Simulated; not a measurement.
Q: P (black phosphorus, Cmce) is relaxed with DFT-PBE with PAW potentials. What lattice parameters of the conventional cell result?

A: a = 3.311 Å, b = 11.294 Å, c = 4.566 Å.

Q: Give the free coordinates with the occupied sites.

A: In one choice of origin and axes:

```
atom  site  symmetry       x       y       z
----  ----  --------  ------  ------  ------
P       8f       m..  0.0000  0.4061  0.4134
```

Q: Is it a metal or does it have a gap at this level?

A: A gap of 0.14 eV, direct.

Measured, for comparison: gap (eV) 0.35 [temperature not stated; as given in arXiv:1807.05623] against 0.14. The calculation is for a static lattice.

The PBE relaxation kept the symmetry of its start. The volume lies 12 % above the measured one (temperature not stated; as given in S. Appalakondaiah, G. Vaitheeswaran, S. Lebègue et al., Physical Review B (2012), arXiv:1211.3512). A crystal of weakly bound layers computed without a dispersion correction: the cell and the soft elastic constants depend strongly on that.

Potentials: the later of the program's two PAW sets.
